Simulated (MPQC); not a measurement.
# C4H4N2 (SMILES c1cnccn1): UPBE/3-21G

Aim: the energy change on altering one bond length of C4H4N2 at UPBE/3-21G, from 2 runs. 

Program for the calculation: MPQC 2.3.1.

4 further runs of the same task are left out: 1 that didn't finish, 3 set aside as unsound or not needed.

**What is known from experiment.**

Pyrazine is a planar aromatic ring with two nitrogen atoms opposite each other, whose lone pairs (n) lie in the ring plane and whose π orbitals extend above and below it.

X-ray absorption of the vapour probes the empty orbitals from the 1s levels. At the carbon K-edge, the ground state has pre-edge peaks at 285.3 eV (1s → 1π*) and 285.8 eV (1s → 2π*), a σ*/Rydberg shoulder near 288.2 eV and a 3π* peak near 289.1 eV [2]. At the nitrogen K-edge, the 1π* and 3π* peaks lie at 398.7 and 402.9 eV [2]. The pre-edge positions come from earlier synchrotron work, to which the energy scale was aligned [2]. The 1π*–3π* separations, 3.8 eV for carbon and 4.2 eV for nitrogen, are unaffected by a uniform offset. A non-relativistic calculation should place the absolute energies too low, by roughly 0.1 eV for carbon and 0.2 eV for nitrogen.

Excitation at 266 nm opens vacancies in the π and n orbitals, giving transient bands assigned with the help of calculated spectra [2]:

- **¹B₂u (ππ*):** C 1s → π at 281.4 eV, seen only in about the first 50 fs [2].
- **¹B₃u (nπ*):** C 1s → π* at 287.2 eV; N 1s → n, 1π* and 3π* near 395.3, 397.6 and 401 eV [2].
- **¹Au (nπ*):** C 1s → π* at 284.2 eV; N 1s → n and 1π* at about 396.4 and 399.5 eV [2].

A carbon 1s → n band centred at 282.2 eV, initially broad, is shared by both nπ* states [2]. These bands belong to moving molecules, so a spectrum computed at one fixed geometry is not their direct counterpart.

The ring mode Q6a in S₁ (¹B₃u) appears as quantum beats in time-resolved photoelectron imaging of a molecular beam. Their Fourier transform gives 560 ± 40 cm⁻¹ for pyrazine-h4 and 550 ± 40 cm⁻¹ for pyrazine-d4, assigned by agreement with the known S₁ frequencies [1]. The difference lies well within the uncertainties and does not determine the isotope shift.

Sources

[1] "Ultrafast Internal Conversion of Aromatic Molecules Studied by Photoelectron Spectroscopy using Sub-20 fs Laser Pulses" (2014, doi:10.3390/molecules19022410)
[2] "Electronic dynamics created at conical intersections and its dephasing in aqueous solution" (2024, doi:10.1038/s41567-024-02703-w)

The runs below aren't set against these values.

## (1) Starting point

C4H4N2: 10 atoms, total charge 0, spin state singlet. As SMILES, `c1cnccn1`. Geometry: relaxed at PBE0-D4/def2-TZVP.

Bond lengths: C1–C2 1.388 Å, C2–N3 1.327 Å, N3–C4 1.327 Å, C4–C5 1.388 Å, C1–N6 1.327 Å, C5–N6 1.327 Å, C1–H7 1.086 Å, C2–H8 1.086 Å, C4–H9 1.086 Å, C5–H10 1.086 Å. Some angles: C1–C2–N3 122.0°, C2–C1–N6 122.0°, C2–N3–C4 116.1°, N3–C4–C5 122.0°, C4–C5–N6 122.0°, C1–N6–C5 116.1°, C1–C2–H8 120.8°, N3–C2–H8 117.2°, C2–C1–H7 120.8°, N6–C1–H7 117.2°. A long bond or contact: C2–C5 2.645 Å.

## (2) The energy at UPBE/3-21G

input.in

```
% C4H4N2
optimize: no
method: UKS (xc = PBE grid = medium)
basis: 3-21G
charge: 0
symmetry: auto
molecule: (bohr)
  C  0.90064347 -1.79089345 -1.51215884
  C  -0.94221745 -2.29998567 0.28459275
  N  -1.83794763 -0.52175338 1.80790098
  C  -0.86927402 1.77161824 1.51310371
  C  0.97358690 2.28071046 -0.28345892
  N  1.86950606 0.50247818 -1.80676715
  H  1.60891282 -3.27413948 -2.74142569
  H  -1.71095803 -4.19141254 0.49548619
  H  -1.57754337 3.25486428 2.74237055
  H  1.74232749 4.17213734 -0.49454133
memory: 1000000000
checkpoint: no
```

Command:

```console
mpqc -o input.out input.in
```

The program printed:

```text
MPQC: Massively Parallel Quantum Chemistry
[...]
  Integrated electron density error = 0.000400631330
  iter     1 energy = -262.2868856562 delta = 1.41641e-01
  Integrated electron density error = 0.000273680665
  iter     2 energy = -262.5142681608 delta = 3.16465e-02
[...]
  Integrated electron density error = -0.000020529571
  iter     8 energy = -262.5217216233 delta = 2.78614e-05
  Integrated electron density error = -0.000020529672
  iter     9 energy = -262.5217216538 delta = 1.10891e-05
  Integrated electron density error = -0.000020529722
  iter    10 energy = -262.5217216603 delta = 5.08144e-06
  Integrated electron density error = -0.000020529688
  iter    11 energy = -262.5217219918 delta = 1.90467e-06
[...]
  <S^2>      = -0.000000
  total scf energy = -262.5217219918
Value of the MolecularEnergy: -262.5217219918
[...]
        symmetry = c1
[...]
        nbasis = 62
[...]
      nalpha = 21
      nbeta = 21
[...]
```

Wall time 8.4 s (1 thread of Arm Neoverse V2, shared host); peak memory 0.12 GiB.

## (3) The distorted shape

run.in

```
% UKS/3-21G
method: UKS (xc = PBE grid = medium)
molecule: (bohr)
  C    1.46722872  -2.97742603  -2.49551941
  C   -0.37563220  -3.48651824  -0.69876781
  N   -1.27136238  -1.70828596   0.82454042
  C   -0.30268877   0.58508566   0.52974315
  C    1.54017214   1.09417788  -1.26681948
  N    2.43609130  -0.68405440  -2.79012771
  H    2.17549807  -4.46067206  -3.72478625
  H   -1.14437279  -5.37794512  -0.48787437
  H   -1.57754337   3.25486428   2.74237055
  H    2.30891273   2.98560476  -1.47790189
symmetry: auto
checkpoint: no
basis: 3-21G
memory: 1000000000
optimize: no
```

Command:

```console
mpqc -o run.out run.in
```

The program printed:

```text
MPQC: Massively Parallel Quantum Chemistry
[...]
  Integrated electron density error = 0.000602619077
  iter     1 energy = -262.1316518933 delta = 1.42028e-01
  Integrated electron density error = 0.000535787352
  iter     2 energy = -262.3963709538 delta = 3.18298e-02
[...]
  Integrated electron density error = -0.000019085662
  iter    14 energy = -262.4062884866 delta = 4.15115e-06
  Integrated electron density error = -0.000019085806
  iter    15 energy = -262.4062884887 delta = 1.99332e-06
  Integrated electron density error = -0.000019085708
  iter    16 energy = -262.4062884904 delta = 2.12431e-06
  Integrated electron density error = -0.000019085623
  iter    17 energy = -262.4062884910 delta = 1.27022e-06
[...]
  <S^2>      = -0.000000
  total scf energy = -262.4062884910
Value of the MolecularEnergy: -262.4062884910
[...]
        symmetry = c1
[...]
        nbasis = 62
[...]
      nalpha = 21
      nbeta = 21
[...]
```

It took 14 s on 1 thread of Arm Neoverse V2, shared host; peak memory 0.16 GiB.

## (4) Summary of results

Level: UPBE/3-21G.

| quantity | value |
| --- | --- |
| first shape: total energy | -262.52172 Eh |
| distorted shape: total energy | -262.40629 Eh |
| energy change with the C4–H9 bond stretched from 1.086 to 1.955 Å | 3.141 eV |

What this shows: With the C4–H9 bond stretched from 1.086 to 1.955 Å the energy rises by 3.14 eV (303 kJ/mol). The first shape isn't relaxed at this level, so the change isn't measured from a minimum.
